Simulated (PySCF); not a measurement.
# How well do the runs reproduce experiment for C5H8?

**What was measured.**

NIST CCCBDB Release 22 (SRD 101), experimental dipoles lists, for the gas: dipole moment 0.549 D.

How close the calculation comes is told at the end.

Species: C₅H₈.
Atom-mapped SMILES: `[CH2:1]=[C:2]=[C:3]([CH3:4])[CH3:5]` (hydrogens: H6, H7 on C1; H8, H9, H10 on C4; H11, H12, H13 on C5)

Structure used (PBE0-D3(BJ)/def2-TZVP), in Å, numbered top down from 1:
```xyz
13
C5H8 angstrom
C      2.3149    0.5698    0.2828
C      1.0607    0.2603    0.1271
C     -0.1964   -0.0503   -0.0274
C     -1.1509    0.8607   -0.7432
C     -0.7600   -1.3354    0.5055
H      2.6558    1.1245    1.1522
H      3.0646    0.2851   -0.4498
H     -0.6534    1.7576   -1.1099
H     -1.9649    1.1615   -0.0755
H     -1.6085    0.3432   -1.5927
H     -1.5649   -1.1323    1.2196
H      0.0022   -1.9336    1.0031
H     -1.1936   -1.9281   -0.3065
```

Runs made with PySCF (gas phase, on this PBE0-D3(BJ)/def2-TZVP geometry; no spin–orbit coupling):

```json
{"level": "PBE0-D3(BJ)/def2-TZVP, grid level 2", "job": "geometry optimisation from a GFN2-xTB start shaken at random", "basis functions": "203"}
{"level": "B97-2/pcSseg-2", "job": "shieldings", "basis functions": "292"}
{"level": "KT3/pcSseg-2", "job": "shieldings", "basis functions": "292"}
{"level": "PBE0/pcSseg-2", "job": "shieldings, charges and field gradients", "basis functions": "292"}
{"level": "wB97X-D/pcSseg-2", "job": "shieldings", "basis functions": "292"}
{"level": "CAM-B3LYP/aug-cc-pVTZ", "job": "10 singlets by full TDDFT, 4 Tamm–Dancoff triplets, polarisability", "basis functions": "414"}
{"level": "PBE0/aug-cc-pVTZ", "job": "10 singlets by full TDDFT, 4 Tamm–Dancoff triplets, polarisability, dynamic polarisability", "basis functions": "414"}
{"level": "wB97X-D/aug-cc-pVTZ", "job": "10 singlets by full TDDFT, 4 Tamm–Dancoff triplets, polarisability, ΔSCF ions", "basis functions": "414"}
```

Results beside the measurements:

**Dipole moment.** Measured: 0.549 D (NIST CCCBDB Release 22 (SRD 101), experimental dipoles).

```
                level  computed (D)  computed − measured (D)  % (from the printed values)
PBE0-D3(BJ)/def2-TZVP         0.632                   +0.083                          +15
       B97-2/pcSseg-2         0.639                   +0.090                          +16
         KT3/pcSseg-2         0.610                   +0.061                          +11
        PBE0/pcSseg-2         0.638                   +0.089                          +16
     wB97X-D/pcSseg-2         0.639                   +0.090                          +16
CAM-B3LYP/aug-cc-pVTZ         0.633                   +0.084                          +15
     PBE0/aug-cc-pVTZ         0.641                   +0.092                          +17
  wB97X-D/aug-cc-pVTZ         0.635                   +0.086                          +16
```

All 8 levels lie above the measurement. The computed dipoles belong to one fixed geometry; measured ones are averaged over vibrations unless marked μe. Magnitudes are compared, not signs.

No measured geometry was used, and the causes of the misses weren't examined.

Timing: 8 timed runs behind this (inputs of 13 atoms) needed 34 s to 2.6 min of wall time each (median 56 s), on 2 threads of Intel Xeon at 2.7 GHz. Of these: B97-2/pcSseg-2 NMR shielding, 34 s; KT3/pcSseg-2 NMR shielding, 36 s; wB97X-D/pcSseg-2 NMR shielding, 55 s; TDDFT PBE0/aug-cc-pVTZ, 57 s; PBE0-D3(BJ)/def2-TZVP geometry optimisation, 92 s; TDDFT wB97X-D/aug-cc-pVTZ, 2.6 min. Each time covers all that its run computed. The hosts were shared with other jobs.
